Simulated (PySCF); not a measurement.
# C4H8: NMR shifts, electronic excitations and K edges in gas and solvents

Aim: compute the NMR shifts, electronic excitations and K edges of C4H8 (`C=C(C)C`), and see what a dielectric continuum does where one was used.

Computed with PySCF 2.14.0, with density-fitted response routines of our own, on a single molecule, in the gas phase or a continuum. Atoms are numbered from 0 throughout.

**The experiment to reproduce.**

From NIST CCCBDB Release 22 (SRD 101), experimental dipoles, for the gas: dipole moment 0.503 D.

NIST CCCBDB Release 22 (SRD 101), experimental polarizabilities reports, for the gas: polarisability 7.88 Å³.

From Loos, Lipparini, Boggio-Pasqua, Scemama, Jacquemin (2019), arXiv:1912.04173, literature columns, for the gas: excitation to 3A 1(pi->pi*) 4.21 eV; excitation to 1B 1(pi->3s) 6.15 eV.

The runs below are set against these values where they give the same quantity.

### Step 1. Starting geometry

12 atoms, charge 0, multiplicity 1; geometry from: GFN2-xTB. The atoms were then displaced at random by about 0.01 Å, so the start is not that level's minimum.

Bonds of the start (Å): C0–C1 1.36, C1–C2 1.51, C1–C3 1.50, C0–H4 1.07, C0–H5 1.05, C2–H6 1.08, C2–H7 1.09, C2–H8 1.06, C3–H9 1.05, C3–H10 1.10, C3–H11 1.11.

### Step 2. Geometry optimisation at PBE0-D3(BJ)/def2-SVP

Job settings and geometry (Å):

```
{"job": {"xc": "PBE0", "basis": "def2-SVP", "d3": "d3bj", "grid": 1, "shake": 0.01, "kind": "geom"}, "charge": 0, "multiplicity": 1}
C      1.377110    -0.619530     0.425400
C      0.186190    -0.088390     0.056080
C     -1.135750    -0.709200     0.435640
C      0.114670     1.161670    -0.774820
H      2.288190    -0.145840     0.127630
H      1.421620    -1.483010     1.015440
H     -1.706860    -0.000500     1.014550
H     -0.947310    -1.593660     1.040630
H     -1.682410    -0.972170    -0.428180
H      1.059830     1.556280    -1.003850
H     -0.458460     0.943900    -1.690000
H     -0.477140     1.922180    -0.227550
```

Started as:

```
> OMP_NUM_THREADS=1 python probes_run.py task.json out
```

The driver reads the jobs from task.json and runs them one after another.

Log:

```text
step   0  E = -156.91225112  max force = 0.041134
step   1  E = -156.91779819  max force = 0.011116
step   2  E = -156.91854748  max force = 0.002988
step   3  E = -156.91866715  max force = 0.002450
step   4  E = -156.91878119  max force = 0.002412
step   5  E = -156.91887423  max force = 0.001191
step   6  E = -156.91895508  max force = 0.000717
step   7  E = -156.91896436  max force = 0.000250
optimisation converged
```

Wall time 16 s (1 thread of Intel Xeon 6975P-C, shared host); peak memory 0.4 GiB.

Relaxation path:

```
step  energy from step 0 (eV)  largest force component (eV/Å)
   0                   0.0000                          2.1152
   1                  -0.1509                          0.5716
   2                  -0.1713                          0.1536
   3                  -0.1746                          0.1260
   4                  -0.1777                          0.1240
   5                  -0.1802                          0.0612
   6                  -0.1824                          0.0369
   7                  -0.1827                          0.0129
```

Close pairs (by a distance rule), those that changed most:

```
 bond  before (Å)  after (Å)  change (Å)
C3–H9       1.050      1.099      +0.050
C2–H8       1.056      1.104      +0.048
C0–H5       1.047      1.094      +0.047
C2–H6       1.079      1.104      +0.025
C0–H4       1.069      1.094      +0.025
C0–C1       1.355      1.338      -0.017
C2–H7       1.088      1.099      +0.011
C1–C2       1.509      1.500      -0.009
```

The final coordinates are the input of the step that follows.

```
                         at the end point                value
  point group (found at 0.08 Å tolerance)                  C2v
rotational constants (GHz, main isotopes)  9.132, 8.420, 4.633
                        dipole moment (D)                 0.59
```

### Step 3. Nuclear shieldings: PBE0/pcSseg-1 in acetone

Job settings and geometry (Å):

```
{"job": {"kind": "nmr", "xc": "PBE0", "basis": "pcSseg-1", "solvent": "acetone", "pop": true}, "charge": 0, "multiplicity": 1}
C      1.356343    -0.414786     0.640039
C      0.190977    -0.058848     0.087467
C     -1.091096    -0.772671     0.397398
C      0.083766     1.076834    -0.886207
H      2.284451     0.113403     0.403509
H      1.421324    -1.247120     1.347178
H     -1.832691    -0.078405     0.828397
H     -0.941861    -1.599708     1.105335
H     -1.545166    -1.181749    -0.521754
H      1.054773     1.560463    -1.064136
H     -0.310455     0.725463    -1.855027
H     -0.622649     1.842631    -0.522755
```

Method: GIAO PBE0/pcSseg-1 NMR shielding, non-relativistic, IEF-PCM acetone.

Log:

```text
coarse grid: 9304 points
cycle   1  E = -156.9472087346  dE =  1.768e-01  |g| = 3.517e-01  |ddm| = 2.859e+00
cycle   2  E = -156.9485381549  dE = -1.329e-03  |g| = 3.526e-01  |ddm| = 5.918e-01
cycle   3  E = -156.9818072889  dE = -3.327e-02  |g| = 1.114e-02  |ddm| = 2.949e-01
cycle   4  E = -156.9818163374  dE = -9.049e-06  |g| = 9.848e-03  |ddm| = 1.655e-02
cycle   5  E = -156.9818387164  dE = -2.238e-05  |g| = 3.158e-03  |ddm| = 9.056e-03
cycle   6  E = -156.9818411408  dE = -2.424e-06  |g| = 3.394e-04  |ddm| = 2.500e-03
final grid: 87808 points
cycle   7  E = -157.0064478267  dE = -2.143e-05  |g| = 6.690e-03  |ddm| = 2.009e-02
cycle   8  E = -157.0064463755  dE =  1.451e-06  |g| = 7.146e-03  |ddm| = 1.179e-02
cycle   9  E = -157.0064599657  dE = -1.359e-05  |g| = 7.450e-04  |ddm| = 6.049e-03
cycle  10  E = -157.0064600991  dE = -1.334e-07  |g| = 1.261e-04  |ddm| = 6.046e-04
cycle  11  E = -157.0064601032  dE = -4.079e-09  |g| = 1.127e-05  |ddm| = 1.016e-04
cycle  12  E = -157.0064601032  dE = -2.552e-11  |g| = 4.914e-06  |ddm| = 1.588e-05
converged SCF energy = -157.0064601032

GIAO shielding tensors (ppm)
atom      isotropic    diamagn.    paramagn.     s11        s22        s33       span
  0 C       67.680     254.071    -186.391    -34.570     99.671    137.940    172.510
  1 C       30.388     260.090    -229.702    -96.379     24.816    162.728    259.108
  2 C      158.692     247.460     -88.768    143.518    146.151    186.407     42.889
  3 C      158.662     247.464     -88.803    143.416    146.145    186.424     43.008
  4 H       26.191      31.069      -4.879     23.360     24.935     30.276      6.916
  5 H       26.189      31.060      -4.871     23.359     24.928     30.278      6.919
  6 H       29.440      29.337       0.103     26.046     27.704     34.570      8.524
  7 H       29.383      30.113      -0.730     25.654     28.151     34.343      8.689
  8 H       29.445      29.343       0.102     26.024     27.763     34.547      8.523
  9 H       29.374      30.102      -0.727     25.645     28.145     34.332      8.687
 10 H       29.445      29.340       0.105     26.048     27.719     34.568      8.519
 11 H       29.449      29.354       0.096     26.034     27.760     34.554      8.519
```

Wall time 5.5 s (1 thread of Intel Xeon 6975P-C, shared host); peak memory 0.57 GiB.

Shifts follow as δ = σ(reference) − σ, with reference shieldings (ppm) from runs at the same level and on the same kind of geometry: 1H TMS 31.24, 13C TMS 185.4. The references are single molecules in the same continuum. Atoms listed in one row are averaged.

```
                   atoms                           environment  σ (ppm)  δ (ppm)
                      C1       fully substituted alkene carbon     30.4    155.0
                      C0                  terminal =CH2 carbon     67.7    117.8
                  C2, C3                 allylic methyl carbon    158.7     26.8
                  H4, H5    hydrogen on a terminal =CH2 carbon    26.19     5.05
H6, H7, H8, H9, H10, H11  hydrogen on an allylic methyl carbon    29.42     1.82
```

The run also stored atomic charges by several schemes (e):

```
 atoms  Mulliken    IAO  Hirshfeld  ESP fit
    C0     -0.13  -0.36      -0.14    -0.78
    C1     -0.48   0.04       0.01     0.50
C2, C3     -0.19  -0.42      -0.12    -0.60
```

Mayer bond orders: C0–C1 1.96, C1–C2 1.05, C1–C3 1.05.

### Step 4. NMR shieldings: PBE0/pcSseg-1 in dimethylsulfoxide

Same as in step 3 but for these lines:

```diff
@@ -1,2 +1,2 @@
-{"job": {"kind": "nmr", "xc": "PBE0", "basis": "pcSseg-1", "solvent": "acetone", "pop": true}, "charge": 0, "multiplicity": 1}
+{"job": {"kind": "nmr", "xc": "PBE0", "basis": "pcSseg-1", "solvent": "dimethylsulfoxide", "pop": false}, "charge": 0, "multiplicity": 1}
 C      1.356343    -0.414786     0.640039
```

Level: GIAO PBE0/pcSseg-1 NMR shielding, non-relativistic, IEF-PCM dimethylsulfoxide.

Log:

```text
coarse grid: 9304 points
cycle   1  E = -156.9474236641  dE =  1.766e-01  |g| = 3.513e-01  |ddm| = 2.859e+00
cycle   2  E = -156.9488728811  dE = -1.449e-03  |g| = 3.516e-01  |ddm| = 5.888e-01
cycle   3  E = -156.9819347865  dE = -3.306e-02  |g| = 1.112e-02  |ddm| = 2.929e-01
cycle   4  E = -156.9819439424  dE = -9.156e-06  |g| = 9.797e-03  |ddm| = 1.643e-02
cycle   5  E = -156.9819660636  dE = -2.212e-05  |g| = 3.140e-03  |ddm| = 8.979e-03
cycle   6  E = -156.9819684630  dE = -2.399e-06  |g| = 3.153e-04  |ddm| = 2.471e-03
final grid: 87808 points
cycle   7  E = -157.0065744044  dE = -2.147e-05  |g| = 6.679e-03  |ddm| = 2.010e-02
cycle   8  E = -157.0065730433  dE =  1.361e-06  |g| = 7.114e-03  |ddm| = 1.172e-02
cycle   9  E = -157.0065865084  dE = -1.347e-05  |g| = 7.278e-04  |ddm| = 5.994e-03
cycle  10  E = -157.0065866354  dE = -1.270e-07  |g| = 1.271e-04  |ddm| = 5.920e-04
cycle  11  E = -157.0065866396  dE = -4.151e-09  |g| = 1.081e-05  |ddm| = 1.021e-04
cycle  12  E = -157.0065866396  dE = -2.404e-11  |g| = 4.421e-06  |ddm| = 1.510e-05
converged SCF energy = -157.0065866396

GIAO shielding tensors (ppm)
atom      isotropic    diamagn.    paramagn.     s11        s22        s33       span
  0 C       67.794     254.104    -186.310    -34.401     99.780    138.005    172.406
  1 C       30.202     260.095    -229.893    -96.599     24.454    162.751    259.349
  2 C      158.722     247.478     -88.756    143.558    146.153    186.456     42.898
  3 C      158.692     247.482     -88.790    143.456    146.147    186.472     43.016
  4 H       26.188      31.071      -4.883     23.363     24.930     30.272      6.910
  5 H       26.186      31.062      -4.876     23.361     24.923     30.274      6.913
  6 H       29.433      29.331       0.102     26.035     27.697     34.566      8.531
  7 H       29.381      30.112      -0.731     25.650     28.149     34.343      8.693
  8 H       29.438      29.337       0.101     26.014     27.756     34.544      8.530
  9 H       29.372      30.100      -0.728     25.641     28.143     34.332      8.692
 10 H       29.438      29.334       0.105     26.038     27.712     34.564      8.526
 11 H       29.442      29.348       0.094     26.024     27.753     34.550      8.526
```

Wall time 4.7 s (1 thread of Intel Xeon 6975P-C, shared host); peak memory 0.57 GiB.

This run: δ C1 155.3, C0 117.7, C2 26.8, H4 5.05, H6 1.82 ppm (means over like atoms).

### Step 5. TDDFT and polarisability: wB97X-D/def2-SVPD

Same as in step 4 but for these lines:

```diff
@@ -1,2 +1,2 @@
-{"job": {"kind": "nmr", "xc": "PBE0", "basis": "pcSseg-1", "solvent": "dimethylsulfoxide", "pop": false}, "charge": 0, "multiplicity": 1}
+{"job": {"kind": "uv", "xc": "wB97X-D", "basis": "def2-SVPD", "dynamic": true, "nstates": 6, "ntriplets": 0}, "charge": 0, "multiplicity": 1}
 C      1.356343    -0.414786     0.640039
```

Level: TDDFT wB97X-D/def2-SVPD, vertical, gas phase, core orbitals frozen in the response.

Log:

```text
coarse grid: 9304 points
cycle   1  E = -157.0199956671  dE =  2.680e-01  |g| = 2.344e-01  |ddm| = 4.766e+00
cycle   2  E = -157.0313453166  dE = -1.135e-02  |g| = 1.494e-01  |ddm| = 6.879e-01
cycle   3  E = -157.0370096179  dE = -5.664e-03  |g| = 2.250e-02  |ddm| = 2.797e-01
cycle   4  E = -157.0371312829  dE = -1.217e-04  |g| = 1.484e-02  |ddm| = 8.107e-02
cycle   5  E = -157.0371873556  dE = -5.607e-05  |g| = 1.347e-03  |ddm| = 2.331e-02
cycle   6  E = -157.0371882407  dE = -8.850e-07  |g| = 5.217e-04  |ddm| = 8.114e-03
final grid: 87808 points
cycle   7  E = -157.0648063094  dE = -5.905e-05  |g| = 2.338e-03  |ddm| = 1.069e-01
cycle   8  E = -157.0648078006  dE = -1.491e-06  |g| = 1.355e-03  |ddm| = 1.211e-02
cycle   9  E = -157.0648082291  dE = -4.285e-07  |g| = 2.736e-04  |ddm| = 3.522e-03
cycle  10  E = -157.0648082561  dE = -2.700e-08  |g| = 1.085e-04  |ddm| = 1.262e-03
cycle  11  E = -157.0648082591  dE = -2.970e-09  |g| = 2.642e-05  |ddm| = 2.073e-04
cycle  12  E = -157.0648082593  dE = -2.807e-10  |g| = 7.140e-06  |ddm| = 1.004e-04
converged SCF energy = -157.0648082593

Static polarisability (au): isotropic 51.978, principal 40.967 51.816 63.150

Singlet excitations
state   eV       nm        f      main configurations
  1   7.0133    176.8   0.00735   H->L+1 0.91
  2   7.2632    170.7   0.44827   H->L 0.96
  3   8.1794    151.6   0.03746   H->L+3 0.91
  4   8.3079    149.2   0.00000   H->L+2 0.75, H->L+5 0.14, H-1->L 0.09
  5   8.3673    148.2   0.00000   H-1->L 0.85, H->L+2 0.11
  6   8.8271    140.5   0.04216   H->L+4 0.83
```

Run time: 11 s. Hardware: 1 thread of Intel Xeon 6975P-C, shared host; peak memory 0.61 GiB.

The orbitals next to the gap, with their largest atomic shares:

```
orbital      eV                      atoms
 HOMO−3  -12.31  C2 21 %, C3 21 %, C0 14 %
 HOMO−2  -12.21  C1 20 %, C0 17 %, C3 16 %
 HOMO−1  -11.51  C1 22 %, C3 18 %, C2 18 %
   HOMO   -8.89   C0 39 %, C1 33 %, C3 6 %
   LUMO    2.30   C1 32 %, C0 31 %, H4 7 %
 LUMO+1    2.34  C2 18 %, C3 18 %, C0 15 %
 LUMO+2    3.36  C2 20 %, C3 20 %, H9 12 %
```

With each of the 6 states as a Gaussian band of 0.4 eV half-width at 1/e, the curve within the window shown has maxima at 171 nm (ε 18,000), 142 nm (ε 1,800) L/(mol cm). Beyond the last state computed it falls off for lack of states. The curve at chosen wavelengths:

```json
{"nm": "136", "ε (L/mol/cm)": "978"}
{"nm": "138", "ε (L/mol/cm)": "1456"}
{"nm": "141", "ε (L/mol/cm)": "1834"}
{"nm": "143", "ε (L/mol/cm)": "1808"}
{"nm": "145", "ε (L/mol/cm)": "1707"}
{"nm": "147", "ε (L/mol/cm)": "1664"}
{"nm": "150", "ε (L/mol/cm)": "1717"}
{"nm": "152", "ε (L/mol/cm)": "1738"}
{"nm": "154", "ε (L/mol/cm)": "1775"}
{"nm": "157", "ε (L/mol/cm)": "2341"}
{"nm": "159", "ε (L/mol/cm)": "3529"}
{"nm": "161", "ε (L/mol/cm)": "5652"}
{"nm": "163", "ε (L/mol/cm)": "8656"}
{"nm": "166", "ε (L/mol/cm)": "13822"}
{"nm": "168", "ε (L/mol/cm)": "16648"}
{"nm": "170", "ε (L/mol/cm)": "18188"}
{"nm": "172", "ε (L/mol/cm)": "18124"}
{"nm": "175", "ε (L/mol/cm)": "15375"}
{"nm": "177", "ε (L/mol/cm)": "12495"}
{"nm": "179", "ε (L/mol/cm)": "9453"}
{"nm": "182", "ε (L/mol/cm)": "5501"}
{"nm": "184", "ε (L/mol/cm)": "3557"}
{"nm": "186", "ε (L/mol/cm)": "2178"}
{"nm": "188", "ε (L/mol/cm)": "1268"}
{"nm": "191", "ε (L/mol/cm)": "518"}
{"nm": "193", "ε (L/mol/cm)": "271"}
```

Leading natural transition orbitals of singlet state 2: the hole lies on C0 39 %; C1 29 %; the particle on C1 31 %; C0 19 %; H4, H5 about 14 % each.

Leading natural transition orbitals of singlet state 1: the hole lies on C0 41 %; C1 32 %; the particle on H4, H5 about 15 % each; 6 H atoms about 9 % each.

Ground-state properties from the same run:

```
           property  computed  measured
  dipole moment (D)      0.58      0.50
polarisability (Å³)      7.70      7.88
 HOMO–LUMO gap (eV)     11.19         –
      −ε(HOMO) (eV)      8.89         –
C6 with itself (au)      1100         –
```

Measured: gas; NIST CCCBDB Release 22 (SRD 101), experimental dipoles; gas; NIST CCCBDB Release 22 (SRD 101), experimental polarizabilities.

Measured excitation energies, for comparison:

```
        state    eV                         kind
3A_1(pi->pi*)  4.21  band maximum or as reported
 1B_1(pi->3s)  6.15  band maximum or as reported
```

Sources: gas; Loos, Lipparini, Boggio-Pasqua, Scemama, Jacquemin (2019), arXiv:1912.04173, literature columns.

Orbitals, density, ELF and potential are computed afterwards from the orbital file.

Frontier orbitals at wB97X-D/def2-SVPD, with the share of their density that lies nearest to each atom:

```
orbital  energy (eV)                                   lies on
   HOMO        -8.89                          C0 40 %; C1 32 %
   LUMO         2.30  C1 33 %; C0 23 %; H4, H5 about 11 % each
```

ELF in a plane through or near 8 of the atoms.

Ten even steps from ' ' (0.00) to '@' (1.00):
```
                                                        
                                                        
                                                        
                                                        
                                                        
                    ..            ..                    
                ::==++==..    ..==++==::                
              ..--******--    --******==::              
        ..--==++++::--..++====++::==..++++==--..        
        ##@@@@@@@@++::++@@++++@@**::++@@@@@@@@##        
        %%@@@@@@@@%%++##++--==++##++%%@@@@@@@@%%        
        --%%@@@@##..  ..**%%%%**..  ..##@@@@%%==        
            ..      ::==++::--++--::      ....          
                ..%%@@@@##..--##@@@@%%                  
              ..%%@@@@@@@@####@@@@@@@@##..              
              ..##@@@@@@%%++++%%@@@@@@##..              
                  ++****::    ::****++                  
                                                        
                                                        
                                                        
```
The map spans 9.5 Å across and 9.4 Å up, centred on the molecule. Atoms in the plane (x, y in Å): C0 (0.0, -1.6), C1 (0.0, -0.2), C2 (1.3, 0.6), C3 (-1.3, 0.6), H4 (-0.9, -2.1), H5 (0.9, -2.1), H7 (2.2, -0.1), H9 (-2.2, -0.1).

log10 of the density (e/Å³) in the same plane.

Ten even steps from ' ' (-4.0) to '@' (1.1):
```
                                                        
                                                        
                                                        
              ............................              
          ....::----------::::----------::....          
        ..::::--==========----==========--::::..        
      ..::----++++******++++++++******++++----::..      
      ..----==++**######**++++**######**++==----..      
    ..::--==++**##%%@@%%########%%@@%%##**++==--::..    
    ..::==++**##%%%%%%%%%%%%%%%%%%%%%%%%##**++==::..    
    ..::==++**%%########%%@@@@%%######%%##**++==::..    
    ..::--==++++**++****##%%%%##**++++**++++==--::..    
      ..::----====++****##%%%%##****++====----::..      
        ..::::--==**####%%@@@@%%####**==--::::..        
          ..::--==**##%%########%%##**==--::..          
            ..--==++****************++==--..            
              ::::--================--::::              
                ..::::::--------::::::..                
                        ........                        
                                                        
```
The map spans 9.5 Å across and 9.4 Å up, centred on the molecule. Atoms in the plane (x, y in Å): C0 (0.0, -1.6), C1 (0.0, -0.2), C2 (1.3, 0.6), C3 (-1.3, 0.6), H4 (-0.9, -2.1), H5 (0.9, -2.1), H7 (2.2, -0.1), H9 (-2.2, -0.1).

On the surface of density 0.002 e/bohr³ the electrostatic potential runs from -0.81 V near C0 to 0.63 V near H8.

### Step 6. Excited states and response: wB97X-D/def2-SVPD in acetone

Same as in step 5 but for these lines:

```diff
@@ -1,2 +1,2 @@
-{"job": {"kind": "uv", "xc": "wB97X-D", "basis": "def2-SVPD", "dynamic": true, "nstates": 6, "ntriplets": 0}, "charge": 0, "multiplicity": 1}
+{"job": {"kind": "uv", "xc": "wB97X-D", "basis": "def2-SVPD", "solvent": "acetone", "nstates": 6, "ntriplets": 0}, "charge": 0, "multiplicity": 1}
 C      1.356343    -0.414786     0.640039
```

Level: TDDFT wB97X-D/def2-SVPD, vertical, IEF-PCM acetone (non-equilibrium linear response), core orbitals frozen in the response.

Log:

```text
coarse grid: 9304 points
cycle   1  E = -157.0235841400  dE =  2.648e-01  |g| = 2.277e-01  |ddm| = 4.780e+00
cycle   2  E = -157.0349051412  dE = -1.132e-02  |g| = 1.357e-01  |ddm| = 7.435e-01
cycle   3  E = -157.0395244587  dE = -4.619e-03  |g| = 2.170e-02  |ddm| = 2.515e-01
cycle   4  E = -157.0396541409  dE = -1.297e-04  |g| = 1.207e-02  |ddm| = 1.033e-01
cycle   5  E = -157.0396918421  dE = -3.770e-05  |g| = 1.385e-03  |ddm| = 2.395e-02
cycle   6  E = -157.0396929369  dE = -1.095e-06  |g| = 3.336e-04  |ddm| = 1.243e-02
final grid: 87808 points
cycle   7  E = -157.0672763353  dE = -5.916e-05  |g| = 2.476e-03  |ddm| = 1.084e-01
cycle   8  E = -157.0672779049  dE = -1.570e-06  |g| = 1.445e-03  |ddm| = 1.365e-02
cycle   9  E = -157.0672783925  dE = -4.876e-07  |g| = 2.624e-04  |ddm| = 3.800e-03
cycle  10  E = -157.0672784201  dE = -2.764e-08  |g| = 4.545e-05  |ddm| = 1.765e-03
cycle  11  E = -157.0672784210  dE = -8.701e-10  |g| = 1.960e-05  |ddm| = 2.450e-04
converged SCF energy = -157.0672784210

Static polarisability (au): isotropic 69.558, principal 55.997 66.154 86.523

Singlet excitations
state   eV       nm        f      main configurations
  1   7.0567    175.7   0.02335   H->L+1 0.90
  2   7.0846    175.0   0.53278   H->L 0.95
  3   8.2622    150.1   0.00000   H-1->L 0.95
  4   8.2996    149.4   0.04530   H->L+2 0.90
  5   8.4712    146.4   0.00000   H->L+3 0.86, H->L+5 0.10
  6   8.8740    139.7   0.06232   H->L+4 0.70, H-2->L 0.13
```

Wall time 7.9 s (1 thread of Intel Xeon 6975P-C, shared host); peak memory 0.69 GiB.

Key values: HOMO -8.92 eV, LUMO 2.29 eV; lowest singlet 7.06 eV.

(Continued in part 2 of 2.)
